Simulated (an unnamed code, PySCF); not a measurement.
For 3C-SiC, Hartree–Fock (unnamed code, PAW) gives:

- lattice parameter a = 4.366 Å
- bulk modulus = 245 GPa

Question: What does MP2 (PySCF, GTH pseudopotentials with an all-electron, non-relativistic correction, Gaussian basis) give for the same quantities?

Answer: 
- lattice constant a: 4.347 ± 0.02 Å (shrinks by 0.4 %, which is within the numerical uncertainty)
- bulk modulus: 233 ± 7 GPa (falls by 4.9 %)

For comparison: lattice constant a 4.346 Å (measured, static lattice: zero-point anharmonic expansion removed, our sources range from 4.341 to 4.348; as tabulated in Mejia-Rodriguez and Trickey (2018), arXiv:1807.09216); bulk modulus 229 GPa (measured, 0 K value with the zero-point phonon effect removed; as tabulated in Mejia-Rodriguez and Trickey (2018), arXiv:1807.09216).

Changes are worked out from the printed values.

Unless a cell is named, each level is at its own relaxed cell (Hartree–Fock 10.41, MP2 10.27 Å³/atom).

The unnamed code's density-functional and Hartree–Fock values are scalar-relativistic unless marked +SOC, with PAW data made under PBE.
